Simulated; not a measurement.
**Na$_{2}$Te: computed property card**

Na₂Te (anti-fluorite, Fm-3m), a = 7.331 Å, b = 7.331 Å, c = 7.331 Å, α = 90.00°, β = 90.00°, γ = 90.00°; the cell used has 3 atoms.

Space group Fm-3m (No. 225), anti-fluorite; conventional cell a = 7.331 Å, b = 7.331 Å, c = 7.331 Å, α = 90.00°, β = 90.00°, γ = 90.00°.

Method: DFT-PBE with PAW potentials. Geometry: relaxed at this level of theory. Other levels are named where they apply.

### Cell and energy

| Quantity | Value |
|---|---|
| Volume per atom | 32.84 Å³ |
| Density | 2.93 g/cm³ |
| Formation energy from the elements (no fitted shifts) | -0.94 eV/atom |

### Electronic structure

| Quantity | Result |
|---|---|
| Band gap | 2.03 eV (direct) |
| Valence-band maximum | at Γ |
| Conduction-band minimum | at Γ |
| Electron effective mass | 0.21 mₑ (isotropic) |
| Hole effective mass, band 1 of 3 at the edge | 1.6 along [100], 16 along [110], 4.0 along [111] (mₑ) |
| Hole effective mass, band 2 of 3 at the edge | 1.6 along [100], 1.6 along [110], 4.0 along [111] (mₑ) |
| Hole effective mass, band 3 of 3 at the edge | 0.29 along [100], 0.25 along [110], 0.24 along [111] (mₑ) |

### Mechanics

| Quantity | Value |
|---|---|
| Bulk modulus (Birch–Murnaghan fit) | 191 kbar |
| Pressure derivative B′ | 4.3 |

Measured values beside these (the calculation is for a static lattice, so differences also hold thermal and zero-point effects unless the basis says static lattice):

```tsv
quantity	measured	PBE	basis and source
ΔH_f (eV/atom)	-1.16	-0.94	room temperature; 298 K; as given in Amanda Wang, Ryan Kingsbury, Matthew McDermott et al., Scientific Reports (2021), doi:10.1038/s41598-021-94550-5
```

The workflow started from an entry of the Crystallography Open Database (COD). Its standing as an ambient phase is unchecked. The PBE relaxation kept the symmetry of its start; whether a distortion lowers the energy is not shown. The references are the lowest solids computed at this level, not always the standard phases. Spin–orbit coupling is left out wherever it is not named.

Potentials: the later of the program's two PAW sets.
